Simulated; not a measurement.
# H₂O (singlet): correlated methods under varied settings at distance O1–H2 = 0.960 Å

What do other methods and options give for H₂O (singlet) at this geometry, and how long do they take?

The runs use an electronic-structure code, Gaussian basis; the settings change from run to run.

21 further runs of the same task are left out: 12 that didn't finish, 9 set aside as unsound or not needed.

### 1 What is computed

The geometry derives from a PBE0/def2-TZVP stationary point (not a proven minimum). One bond is set to the value named and the two fragments are kept rigid.

3 atoms, charge 0, spin multiplicity 1.

Atoms are counted from 1 here; the program's logs count them from 0.

Bond lengths: O1–H2 0.960 Å, O1–H3 0.960 Å. Angles: H2–O1–H3 105.1°.

### 2 CASSCF(4,2)/def2-mTZVP

in.yaml reads:

```yaml
crystal:
  periodic: [false, false, false]
  atoms:
    - {symbol: O, position_ang: [0.000000, -0.065318, 0.000000]}
    - {symbol: H, position_ang: [0.000000, 0.518410, -0.761550]}
    - {symbol: H, position_ang: [0.000000, 0.518410, 0.761550]}
basis:
  gaussian: {orbitals: def2-mTZVP}
correlation: {active_space: {window: {electrons: 4, orbitals: 2}}}
```

Command:

```
$ dft run in.yaml --threads 1 --pin off --events-out ev --progress --plain --max-ram 2393MiB
```

The program printed:

```text
Functional definition: HF
  name "HF"
  cite "Fock, Z. Phys. 61, 126 (1930) doi:10.1007/BF01340294"
  parent pbe
  exchange = exact_x
  correlation = 0
284 factors; integrals over basis functions are off by at most 1.0e-3 eV
mean field evaluation 1: about -2067.6601 eV, gradient 3.3e1 eV
mean field evaluation 2: about -2067.6612 eV, gradient 3.3e1 eV
mean field evaluation 4: about -2069.4519 eV, gradient 1.4e0 eV
mean field evaluation 8: about -2069.4591 eV, gradient 7.9e-4 eV
mean field -2069.45914433 eV, -76.0512208243 hartree, gradient 2.8e-6 eV, S^2 0.000000; 0 other end points of the search recorded, 0 dependent functions left out
reference -2069.45914433 eV, -76.0512208243 hartree; 5, 5 occupied and 25, 25 virtual orbitals, 284 factors
state -2069.45914433 eV, -76.0512208243 hartree
Total energy: -2069.45914433 eV, -76.0512208243 hartree
```

It took 0.18 s on 1 thread of Arm Neoverse V2, shared host.

From the report: 1 determinant; active occupations 2.00, 2.00. With so small a space the active step adds no correlation: the energy is the mean field's.

### 3 CCSD(T) on RHF/6-31G

in.yaml, as its differences from that of step 2:

```diff
@@ -7,3 +7,4 @@
 basis:
-  gaussian: {orbitals: def2-mTZVP}
-correlation: {active_space: {window: {electrons: 4, orbitals: 2}}}
+  gaussian: {orbitals: 6-31G}
+magnetization: {spin_polarized: false}
+correlation: {method: ccsd_t, electrons: valence}
```

The command is unchanged.

The program printed:

```text
Functional definition: HF
  name "HF"
  cite "Fock, Z. Phys. 61, 126 (1930) doi:10.1007/BF01340294"
  parent pbe
  exchange = exact_x
  correlation = 0
139 factors; integrals over basis functions are off by at most 2.9e-4 eV
mean field evaluation 1: about -2066.0317 eV, gradient 2.9e1 eV
mean field evaluation 2: about -2066.0306 eV, gradient 2.9e1 eV
mean field evaluation 4: about -2067.6288 eV, gradient 1.3e0 eV
mean field evaluation 8: about -2067.6341 eV, gradient 2.3e-3 eV
mean field evaluation 16: about -2067.6309 eV, gradient 2.1e-1 eV
mean field -2067.63413842 eV, -75.9841530943 hartree, gradient 2.0e-6 eV, S^2 0.000000; 0 other end points of the search recorded, 0 dependent functions left out
1 core orbitals not correlated: weight in the atoms' cores, before any rotation towards them, 1.000 or more for the frozen orbitals, at most 0.000 for the correlated occupied ones
reference -2067.63413842 eV, -75.9841530943 hartree; 4, 4 occupied and 8, 8 virtual orbitals, 139 factors
second order -3.48123274 eV of doubles, -0.00000000 eV of singles
cycle   1  -3.54610503 eV  change   -6.5e-2 eV  update   3.4e-2
cycle   2  -3.64529446 eV  change   -9.9e-2 eV  update   1.1e-2
cycle   3  -3.66183549 eV  change   -1.7e-2 eV  update   3.2e-3
cycle   4  -3.66243483 eV  change   -6.0e-4 eV  update   6.9e-4
cycle   5  -3.66264151 eV  change   -2.1e-4 eV  update   2.2e-4
cycle   6  -3.66252591 eV  change    1.2e-4 eV  update   6.4e-5
cycle   7  -3.66250550 eV  change    2.0e-5 eV  update   1.5e-5
cycle   8  -3.66250598 eV  change   -4.8e-7 eV  update   2.6e-6
perturbative correction -0.02693143 eV, -0.0009897120 hartree
Total energy: -2071.32357584 eV, -76.1197374185 hartree
```

Run time: 0.09 s. Hardware: 1 thread of Arm Neoverse V2, shared host.

From the report: correlation -3.6894 eV; T1 0.007; largest double amplitude 0.05.

### 4 MP2 on UHF/aug-cc-pVDZ

in.yaml, as its differences from that of step 3:

```diff
@@ -7,4 +7,6 @@
 basis:
-  gaussian: {orbitals: 6-31G}
-magnetization: {spin_polarized: false}
-correlation: {method: ccsd_t, electrons: valence}
+  gaussian: {orbitals: aug-cc-pVDZ}
+magnetization: {spin_polarized: true, initial_magnetization: 0}
+correlation: {method: mp2, electrons: outside_noble_gas}
+accuracy: high
+output: {forces: true}
```

Launched as before.

The program printed:

```text
Functional definition: HF
  name "HF"
  cite "Fock, Z. Phys. 61, 126 (1930) doi:10.1007/BF01340294"
  parent pbe
  exchange = exact_x
  correlation = 0
743 factors; integrals over basis functions are off by at most 3.1e-9 eV
mean field evaluation 1: about -2067.3222 eV, gradient 2.3e1 eV
mean field evaluation 2: about -2067.3224 eV, gradient 2.3e1 eV
mean field evaluation 4: about -2069.1817 eV, gradient 1.0e0 eV
mean field evaluation 8: about -2069.1893 eV, gradient 4.4e-4 eV
mean field -2069.18932817 eV, -76.0413052632 hartree, gradient 2.4e-8 eV, S^2 0.000000; 0 other end points of the search recorded, 0 dependent functions left out
1 core orbitals not correlated: weight in the atoms' cores, before any rotation towards them, 1.000 or more for the frozen orbitals, at most 0.000 for the correlated occupied ones
reference -2069.18932817 eV, -76.0413052632 hartree; 4, 4 occupied and 36, 36 virtual orbitals, 743 factors
second order -5.97310962 eV of doubles, -0.00000000 eV of singles
the calculation of the forces begins
Total energy: -2075.16243778 eV, -76.2608129929 hartree
Atom 0 at     0.000000    -0.065318     0.000000 Å, force     0.000000    -0.481870    -0.000000 eV/Å
Atom 1 at     0.000000     0.518410    -0.761550 Å, force    -0.000000     0.240935    -0.196924 eV/Å
Atom 2 at     0.000000     0.518410     0.761550 Å, force     0.000000     0.240935     0.196924 eV/Å
Dipole moment:     0.000000     0.387135     0.000000 e Å
```

It took 0.54 s on 1 thread of Arm Neoverse V2, shared host.

From the report: ⟨S²⟩ of the determinant 0.000 (pure singlet: 0.00).

### 5 FCI/6-31G

in.yaml reads:

```yaml
crystal:
  periodic: [false, false, false]
  atoms:
    - {symbol: O, position_ang: [0.000000, -0.065318, 0.000000]}
    - {symbol: H, position_ang: [0.000000, 0.518410, -0.761550]}
    - {symbol: H, position_ang: [0.000000, 0.518410, 0.761550]}
basis:
  gaussian: {orbitals: 6-31G, fitting: {mean_field: def2-universal-jkfit}}
correlation: {method: fci, electrons: outside_noble_gas}
```

Launched as before.

The program printed:

```text
Functional definition: HF
  name "HF"
  cite "Fock, Z. Phys. 61, 126 (1930) doi:10.1007/BF01340294"
  parent pbe
  exchange = exact_x
  correlation = 0
113 factors; integrals over basis functions are off by at most 2.2e-2 eV
mean field evaluation 1: about -2066.0317 eV, gradient 2.9e1 eV
mean field evaluation 2: about -2067.2017 eV, gradient 1.6e1 eV
mean field evaluation 4: about -2067.6336 eV, gradient 2.0e-1 eV
mean field -2067.63382612 eV, -75.9841416175 hartree, gradient 3.0e-6 eV, S^2 0.000000; 0 other end points of the search recorded, 0 dependent functions left out
1 core orbitals not correlated: weight in the atoms' cores, before any rotation towards them, 1.000 or more for the frozen orbitals, at most 0.000 for the correlated occupied ones
reference -2067.63382612 eV, -75.9841416175 hartree; 4, 4 occupied and 8, 8 virtual orbitals, 113 factors
state -2071.33742782 eV, -76.1202464695 hartree
Total energy: -2071.33742782 eV, -76.1202464695 hartree
```

Run time: 0.72 s. Hardware: 1 thread of Arm Neoverse V2, shared host.

From the report: 61,441 determinants, symmetry A1.

### 6 MP2 on UHF/aug-cc-pVDZ

in.yaml reads:

```yaml
crystal:
  periodic: [false, false, false]
  atoms:
    - {symbol: O, position_ang: [0.000000, -0.065318, 0.000000]}
    - {symbol: H, position_ang: [0.000000, 0.518410, -0.761550]}
    - {symbol: H, position_ang: [0.000000, 0.518410, 0.761550]}
basis:
  gaussian: {orbitals: aug-cc-pVDZ}
magnetization: {spin_polarized: true, initial_magnetization: 0}
hamiltonian: {pseudopotentials: {relativity: scalar}}
correlation: {method: mp2, electrons: outside_noble_gas}
```

Same command.

The program printed:

```text
Functional definition: HF
  name "HF"
  cite "Fock, Z. Phys. 61, 126 (1930) doi:10.1007/BF01340294"
  parent pbe
  exchange = exact_x
  correlation = 0
385 factors; integrals over basis functions are off by at most 7.7e-4 eV
mean field evaluation 1: about -2068.6460 eV, gradient 2.3e1 eV
mean field evaluation 2: about -2068.6453 eV, gradient 2.3e1 eV
mean field evaluation 4: about -2070.5062 eV, gradient 1.0e0 eV
mean field evaluation 8: about -2070.5139 eV, gradient 4.5e-4 eV
mean field -2070.51387865 eV, -76.0899815958 hartree, gradient 1.7e-6 eV, S^2 0.000000; 0 other end points of the search recorded, 0 dependent functions left out
1 core orbitals not correlated: weight in the atoms' cores, before any rotation towards them, 1.000 or more for the frozen orbitals, at most 0.000 for the correlated occupied ones
reference -2070.51387865 eV, -76.0899815958 hartree; 4, 4 occupied and 36, 36 virtual orbitals, 385 factors
second order -5.97401498 eV of doubles, -0.00000000 eV of singles
Total energy: -2076.48789363 eV, -76.3095225968 hartree
Relativity: scalar
```

It took 0.15 s on 1 thread of Arm Neoverse V2, shared host.

From the report: ⟨S²⟩ of the determinant 0.000 (pure singlet: 0.00).

### 7 BCCD(T) on RHF/cc-pVTZ-DK

in.yaml reads:

```yaml
crystal:
  periodic: [false, false, false]
  atoms:
    - {symbol: O, position_ang: [0.000000, -0.065318, 0.000000]}
    - {symbol: H, position_ang: [0.000000, 0.518410, -0.761550]}
    - {symbol: H, position_ang: [0.000000, 0.518410, 0.761550]}
basis:
  gaussian: {orbitals: cc-pVTZ-DK}
magnetization: {spin_polarized: false}
correlation: {method: bccd_t, electrons: outside_noble_gas}
```

The command is unchanged.

The program printed:

```text
Functional definition: HF
  name "HF"
  cite "Fock, Z. Phys. 61, 126 (1930) doi:10.1007/BF01340294"
  parent pbe
  exchange = exact_x
  correlation = 0
342 factors; integrals over basis functions are off by at most 6.6e-4 eV
mean field evaluation 1: about -2069.2910 eV, gradient 3.2e1 eV
mean field evaluation 2: about -2069.2911 eV, gradient 3.2e1 eV
mean field evaluation 4: about -2071.0146 eV, gradient 1.4e0 eV
mean field evaluation 8: about -2071.0217 eV, gradient 2.6e-5 eV
mean field evaluation 16: about -2071.0213 eV, gradient 3.3e-1 eV
mean field -2071.02173911 eV, -76.1086451235 hartree, gradient 4.3e-6 eV, S^2 0.000000; 0 other end points of the search recorded, 0 dependent functions left out
1 core orbitals not correlated: weight in the atoms' cores, before any rotation towards them, 1.000 or more for the frozen orbitals, at most 0.000 for the correlated occupied ones
reference -2071.02173911 eV, -76.1086451235 hartree; 4, 4 occupied and 53, 53 virtual orbitals, 342 factors
second order -7.12272785 eV of doubles, -0.00000000 eV of singles
cycle   1  -7.13183134 eV  change   -9.1e-3 eV  update   3.8e-2
cycle   2  -7.25727517 eV  change   -1.3e-1 eV  update   1.0e-2
cycle   3  -7.27528513 eV  change   -1.8e-2 eV  update   3.8e-3
cycle   4  -7.27462028 eV  change    6.6e-4 eV  update   7.3e-4
cycle   5  -7.27507885 eV  change   -4.6e-4 eV  update   2.6e-4
cycle   6  -7.27506499 eV  change    1.4e-5 eV  update   8.5e-5
cycle   7  -7.27508970 eV  change   -2.5e-5 eV  update   3.6e-5
cycle   8  -7.27507635 eV  change    1.3e-5 eV  update   1.1e-5
cycle   9  -7.27507403 eV  change    2.3e-6 eV  update   1.8e-6
perturbative correction -0.21693341 eV, -0.0079721558 hartree
Total energy: -2078.51374656 eV, -76.3839713188 hartree
Relativity: scalar
```

Run time: 0.54 s. Hardware: 1 thread of Arm Neoverse V2, shared host.

From the report: correlation -7.4920 eV; largest double amplitude 0.05.

### 8 MP2 on RHF/cc-pVTZ

in.yaml, as its differences from that of step 7:

```diff
@@ -7,4 +7,5 @@
 basis:
-  gaussian: {orbitals: cc-pVTZ-DK}
+  gaussian: {orbitals: cc-pVTZ, point_charges: [{charge: -1.00, position_ang: [4.236, -0.828, 0.523]}]}
 magnetization: {spin_polarized: false}
-correlation: {method: bccd_t, electrons: outside_noble_gas}
+correlation: {method: mp2, electrons: valence}
+output: {forces: true}
```

Launched as before.

The program printed:

```text
Functional definition: HF
  name "HF"
  cite "Fock, Z. Phys. 61, 126 (1930) doi:10.1007/BF01340294"
  parent pbe
  exchange = exact_x
  correlation = 0
342 factors; integrals over basis functions are off by at most 6.6e-4 eV
mean field evaluation 1: about -2067.7811 eV, gradient 3.2e1 eV
mean field evaluation 2: about -2067.7812 eV, gradient 3.2e1 eV
mean field evaluation 4: about -2069.4920 eV, gradient 1.4e0 eV
mean field evaluation 8: about -2069.4993 eV, gradient 3.0e-5 eV
mean field -2069.49925984 eV, -76.0526950423 hartree, gradient 6.0e-6 eV, S^2 0.000000; 0 other end points of the search recorded, 0 dependent functions left out
1 core orbitals not correlated: weight in the atoms' cores, before any rotation towards them, 1.000 or more for the frozen orbitals, at most 0.000 for the correlated occupied ones
reference -2069.49925984 eV, -76.0526950423 hartree; 4, 4 occupied and 53, 53 virtual orbitals, 342 factors
second order -7.12317672 eV of doubles, -0.00000000 eV of singles
the calculation of the forces begins
Total energy: -2076.62243656 eV, -76.3144669584 hartree
Atom 0 at     0.000000    -0.065318     0.000000 Å, force    -0.489176    -0.078684    -0.047347 eV/Å
Atom 1 at     0.000000     0.518410    -0.761550 Å, force     0.188349     0.028514     0.182383 eV/Å
Atom 2 at     0.000000     0.518410     0.761550 Å, force     0.233857     0.004047    -0.151486 eV/Å
Dipole moment:     0.040779     0.384217     0.007201 e Å
```

Wall time 0.27 s (1 thread of Arm Neoverse V2, shared host).

### 9 CCSD on UHF/def2-SVPD

in.yaml reads:

```yaml
crystal:
  periodic: [false, false, false]
  atoms:
    - {symbol: O, position_ang: [0.000000, -0.065318, 0.000000]}
    - {symbol: H, position_ang: [0.000000, 0.518410, -0.761550]}
    - {symbol: H, position_ang: [0.000000, 0.518410, 0.761550]}
basis:
  gaussian: {orbitals: def2-SVPD}
magnetization: {spin_polarized: true, initial_magnetization: 0}
correlation: {method: ccsd, electrons: outside_noble_gas}
```

The command is unchanged.

The program printed:

```text
Functional definition: HF
  name "HF"
  cite "Fock, Z. Phys. 61, 126 (1930) doi:10.1007/BF01340294"
  parent pbe
  exchange = exact_x
  correlation = 0
379 factors; integrals over basis functions are off by at most 1.0e-3 eV
mean field evaluation 1: about -2065.6462 eV, gradient 2.2e1 eV
mean field evaluation 2: about -2065.6472 eV, gradient 2.2e1 eV
mean field evaluation 4: about -2067.3545 eV, gradient 1.1e0 eV
mean field evaluation 8: about -2067.3619 eV, gradient 4.7e-4 eV
mean field evaluation 16: about -2067.3619 eV, gradient 1.9e-6 eV
mean field -2067.36190828 eV, -75.9741488210 hartree, gradient 1.9e-6 eV, S^2 0.000000; 0 other end points of the search recorded, 0 dependent functions left out
1 core orbitals not correlated: weight in the atoms' cores, before any rotation towards them, 1.000 or more for the frozen orbitals, at most 0.000 for the correlated occupied ones
reference -2067.36190828 eV, -75.9741488210 hartree; 4, 4 occupied and 34, 34 virtual orbitals, 379 factors
second order -5.85985180 eV of doubles, -0.00000000 eV of singles
cycle   1  -5.91911521 eV  change   -5.9e-2 eV  update   5.2e-2
cycle   2  -6.03844993 eV  change   -1.2e-1 eV  update   1.4e-2
cycle   3  -6.07400176 eV  change   -3.6e-2 eV  update   7.2e-3
cycle   4  -6.07265640 eV  change    1.3e-3 eV  update   1.3e-3
cycle   5  -6.07207456 eV  change    5.8e-4 eV  update   4.1e-4
cycle   6  -6.07210991 eV  change   -3.5e-5 eV  update   1.1e-4
cycle   7  -6.07208447 eV  change    2.5e-5 eV  update   3.3e-5
cycle   8  -6.07208195 eV  change    2.5e-6 eV  update   7.9e-6
Total energy: -2073.43399023 eV, -76.1972937168 hartree
```

Wall time 0.39 s (1 thread of Arm Neoverse V2, shared host).

From the report: ⟨S²⟩ of the determinant 0.000 (pure singlet: 0.00); correlation -6.0721 eV; T1 0.013; largest double amplitude 0.04.

### 10 CCSDT on UHF/def2-mTZVP

in.yaml, as its differences from that of step 9:

```diff
@@ -7,4 +7,5 @@
 basis:
-  gaussian: {orbitals: def2-SVPD}
+  gaussian: {orbitals: def2-mTZVP}
 magnetization: {spin_polarized: true, initial_magnetization: 0}
-correlation: {method: ccsd, electrons: outside_noble_gas}
+correlation: {method: ccsdt, electrons: outside_noble_gas}
+scf: {lower_state_search: off}
```

Same command.

The program printed:

```text
Functional definition: HF
  name "HF"
  cite "Fock, Z. Phys. 61, 126 (1930) doi:10.1007/BF01340294"
  parent pbe
  exchange = exact_x
  correlation = 0
these checks for a lower state are left out or cut short: stability, starts, cluster_reference, orbital_swaps, neighbouring_geometries, increment
452 factors; integrals over basis functions are off by at most 2.3e-7 eV
mean field evaluation 1: about -2067.6618 eV, gradient 2.3e1 eV
mean field evaluation 2: about -2067.6617 eV, gradient 2.3e1 eV
mean field evaluation 4: about -2069.4518 eV, gradient 1.0e0 eV
mean field evaluation 8: about -2069.4591 eV, gradient 4.3e-4 eV
mean field -2069.45914739 eV, -76.0512209367 hartree, gradient 1.8e-6 eV, S^2 0.000000; 0 other end points of the search recorded, 0 dependent functions left out
1 core orbitals not correlated: weight in the atoms' cores, before any rotation towards them, 1.000 or more for the frozen orbitals, at most 0.000 for the correlated occupied ones
reference -2069.45914739 eV, -76.0512209367 hartree; 4, 4 occupied and 25, 25 virtual orbitals, 452 factors
second order -5.73533341 eV of doubles, -0.00000000 eV of singles
cycle   1  -5.75558222 eV  change   -2.0e-2 eV  update   5.4e-2
cycle   2  -5.96346733 eV  change   -2.1e-1 eV  update   2.1e-2
cycle   3  -6.05739785 eV  change   -9.4e-2 eV  update   8.3e-3
cycle   4  -6.05052972 eV  change    6.9e-3 eV  update   1.9e-3
cycle   5  -6.04750548 eV  change    3.0e-3 eV  update   7.4e-4
cycle   6  -6.04803165 eV  change   -5.3e-4 eV  update   2.1e-4
cycle   7  -6.04828377 eV  change   -2.5e-4 eV  update   9.6e-5
cycle   8  -6.04825804 eV  change    2.6e-5 eV  update   2.7e-5
cycle   9  -6.04825139 eV  change    6.6e-6 eV  update   1.1e-5
cycle  10  -6.04825188 eV  change   -4.9e-7 eV  update   3.7e-6
cycle  11  -6.04825223 eV  change   -3.5e-7 eV  update   8.8e-7
Total energy: -2075.50739962 eV, -76.2734901065 hartree
Checks for a lower state left out: stability, starts, cluster_reference, orbital_swaps, neighbouring_geometries, increment
```

Run time: 1.5 s. Hardware: 1 thread of Arm Neoverse V2, shared host.

From the report: ⟨S²⟩ of the determinant 0.000 (pure singlet: 0.00); correlation -6.0483 eV; T1 0.009; largest double amplitude 0.04.

### 11 All runs side by side

```tsv
level	correlated	functions	energy (eV)	time
CASSCF(4,2)/def2-mTZVP		30	-2069.4591	0.18 s
CCSD(T) on RHF/6-31G	valence	13	-2071.3236	0.09 s
MP2 on UHF/aug-cc-pVDZ	outside noble gas	41	-2075.1624	0.54 s
FCI/6-31G	outside noble gas	13	-2071.3374	0.72 s
MP2 on UHF/aug-cc-pVDZ (relativity set)	outside noble gas	41	-2076.4879	0.15 s
BCCD(T) on RHF/cc-pVTZ-DK	outside noble gas	58	-2078.5137	0.54 s
MP2 on RHF/cc-pVTZ (beside a point charge)	valence	58	-2076.6224	0.27 s
CCSD on UHF/def2-SVPD	outside noble gas	39	-2073.4340	0.39 s
CCSDT on UHF/def2-mTZVP	outside noble gas	30	-2075.5074	1.5 s
```

### 12 Summary of results

```
quantity                           value
    runs                               9
quickest    CCSD(T) on RHF/6-31G, 0.09 s
 slowest  CCSDT on UHF/def2-mTZVP, 1.5 s
```

Total energies in different bases, with other cores or another treatment of relativity can't be set against each other. CCSDT on UHF/def2-mTZVP took 17 times as long as CCSD(T) on RHF/6-31G; the jobs differ in more than the method.
